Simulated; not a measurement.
Task: Si2W (MoSi2 or CaC2 type, I4/mmm) is relaxed with PBE (plane waves, PAW). What lattice parameters of the conventional cell result?

Result: a = 3.229 Å, c = 7.868 Å.

Task: Give the free coordinates with the occupied sites.

Result: In one choice of origin and axes:

| atom | site | symmetry | x | y | z |
|---|---|---|---|---|---|
| Si | 4e | 4mm | 0.0000 | 0.0000 | 0.3346 |
| W | 2a | 4/mmm | 0.0000 | 0.0000 | 0.0000 |

Task: Is it a metal or does it have a gap at this level?

Result: No gap at this level.

Measured, for comparison: a (Å) 3.214 [temperature not stated; as given in Orest Pavlosiuk, Przemysław Wojciech Swatek, Jian-Ping Wang et al., Physical review. B. (2022), arXiv:2202.05362] against 3.229; c (Å) 7.831 [temperature not stated; as given in Orest Pavlosiuk, Przemysław Wojciech Swatek, Jian-Ping Wang et al., Physical review. B. (2022), arXiv:2202.05362] against 7.868. The calculation is for a static lattice.

Symmetry was held in the PBE relaxation. The run is not spin-polarised. Spin–orbit coupling is left out wherever it is not named.

Potentials: the earlier of the program's two PAW sets.
